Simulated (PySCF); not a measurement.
H3N, charge -1, doublet, at the geometry of the source list (a state made from the parent by changing its charge; the spin is typed, not shown lowest) (in this run its highest filled SCF level lies above zero, so its values depend strongly on the basis, on diffuse functions most of all); B3LYP/6-31G* (PySCF).

PySCF was given this input:
```python
from pyscf import gto, scf, dft

mol = gto.Mole()
mol.atom = '''
    N     0.000900   -0.003900    0.275900
    H    -0.581200   -0.742400   -0.100500
    H    -0.353900    0.876100   -0.078500
    H     0.934200   -0.129900   -0.096900
'''
mol.basis = '6-31g*'
mol.charge = -1
mol.spin = 1
mol.verbose = 4
mol.build()

mf = dft.UKS(mol)
mf.xc = 'b3lyp'
mf.conv_tol = 1e-11
mf.kernel()
mf.analyze()
```

Output, abridged:

```
PySCF version 2.14.0

[INPUT] verbose = 4
[INPUT] num. atoms = 4
[INPUT] num. electrons = 11
[INPUT] charge = -1
[INPUT] spin (= nelec alpha-beta = 2S) = 1
[INPUT] symmetry False subgroup None
[INPUT] Mole.unit = angstrom
[INPUT] Symbol           X                Y                Z      unit          X                Y                Z       unit  Magmom
[...]
nuclear repulsion = 11.9428298737218
number of shells = 12
number of NR pGTOs = 39
number of NR cGTOs = 20
basis = 6-31g*
ecp = {}

******** <class 'pyscf.dft.uks.UKS'> ********
method = UKS
initial guess = minao
damping factor = 0
level_shift factor = 0
DIIS = <class 'pyscf.scf.diis.CDIIS'>
diis_start_cycle = 1
diis_space = 8
diis_damp = 0
SCF conv_tol = 1e-11
SCF conv_tol_grad = None
SCF max_cycles = 50
direct_scf = True
direct_scf_tol = 1e-13
number electrons alpha = 6  beta = 5
XC library pyscf.dft.libxc version 7.1.2
    S. Lehtola, C. Steigemann, M. J. T. Oliveira, and M. A. L. Marques,  SoftwareX 7, 1–5 (2018)
XC functionals = b3lyp
    P. J. Stephens, F. J. Devlin, C. F. Chabalowski, and M. J. Frisch,  J. Phys. Chem. 98, 11623 (1994)
radial grids:
    Treutler-Ahlrichs [JCP 102, 346 (1995); DOI:10.1063/1.469408] (M4) radial grids

becke partition: Becke, JCP 88, 2547 (1988); DOI:10.1063/1.454033
pruning grids: <function nwchem_prune>
grids dens level: 3
symmetrized grids: False
atomic radii adjust function: <function treutler_atomic_radii_adjust>
small_rho_cutoff = 0
Set gradient conv threshold to 3.16228e-06
tot grids = 43328
init E= -56.4432452108002

cycle= 1 E= -56.2974086217188  delta_E= 0.146  |g|= 0.397  |ddm|= 5.08
cycle= 2 E= -56.2333963176549  delta_E= 0.064  |g|= 0.55  |ddm|= 1.92
cycle= 3 E= -56.3715522418237  delta_E= -0.138  |g|= 0.00383  |ddm|= 0.927
cycle= 4 E= -56.3715640987865  delta_E= -1.19e-05  |g|= 0.00104  |ddm|= 0.0231
cycle= 5 E= -56.3715646363143  delta_E= -5.38e-07  |g|= 0.000185  |ddm|= 0.00182
cycle= 6 E= -56.3715646608842  delta_E= -2.46e-08  |g|= 2.76e-05  |ddm|= 0.000322
cycle= 7 E= -56.3715646616609  delta_E= -7.77e-10  |g|= 4.84e-06  |ddm|= 6.63e-05
cycle= 8 E= -56.3715646616907  delta_E= -2.98e-11  |g|= 8.66e-07  |ddm|= 1.07e-05
cycle= 9 E= -56.3715646616918  delta_E= -1.14e-12  |g|= 2.66e-07  |ddm|= 3.95e-06
Extra cycle  E= -56.3715646616919  delta_E= -7.11e-14  |g|= 2.04e-07  |ddm|= 2.63e-06
converged SCF energy = -56.3715646616919  <S^2> = 0.75130407  2S+1 = 2.0013036
**** SCF Summaries ****
Total Energy =                         -56.371564661691906
Nuclear Repulsion Energy =              11.942829873721806
One-electron Energy =                 -102.525680496608459
Two-electron Energy =                   34.211285961194747
Two-electron Coulomb Energy =           42.497830390698624
DFT Exchange-Correlation Energy =       -8.286544429503875
**** MO energy ****
                             alpha | beta                alpha | beta
[...]
To work with the spin densities directly, `use mulliken_meta_spin()` only printing them here.

 ** Mulliken spin pop alpha/beta on meta-lowdin orthogonal AOs **
 ** Mulliken Spin Density (per AO)  **
spin_pop of  0 N 1s        0.00000
spin_pop of  0 N 2s        0.19476
spin_pop of  0 N 3s        0.03159
spin_pop of  0 N 2px      -0.01519
spin_pop of  0 N 2py      -0.01517
spin_pop of  0 N 2pz       0.07359
spin_pop of  0 N 3px       0.00027
spin_pop of  0 N 3py       0.00027
spin_pop of  0 N 3pz       0.01003
spin_pop of  0 N 3dxy     -0.00010
spin_pop of  0 N 3dyz      0.00001
spin_pop of  0 N 3dz^2     0.00038
spin_pop of  0 N 3dxz      0.00001
spin_pop of  0 N 3dx2-y2   -0.00010
spin_pop of  1 H 1s        0.15693
spin_pop of  1 H 2s        0.08295
spin_pop of  2 H 1s        0.15692
spin_pop of  2 H 2s        0.08295
spin_pop of  3 H 1s        0.15693
spin_pop of  3 H 2s        0.08295
 ** Mulliken Spin Density (per atom)  **
spin density of  0 N =      0.28036
spin density of  1 H =      0.23988
spin density of  2 H =      0.23987
spin density of  3 H =      0.23988
 ** Mulliken pop alpha/beta on meta-lowdin orthogonal AOs **
 ** Mulliken pop       alpha | beta **
[...]
In total             6.00000 | 5.00000
 ** Mulliken atomic charges   ( Nelec_alpha | Nelec_beta ) **
charge of  0N =     -0.81511  (     4.04774      3.76737 )
charge of  1H =     -0.06163  (     0.65076      0.41088 )
charge of  2H =     -0.06162  (     0.65075      0.41087 )
charge of  3H =     -0.06163  (     0.65076      0.41088 )

WARN: System has nonzero charge -1; the dipole moment is origin-dependent.
Location of origin: [0. 0. 0.]

Dipole moment(X, Y, Z, Debye): -0.00319,  0.01364, -0.95927
```
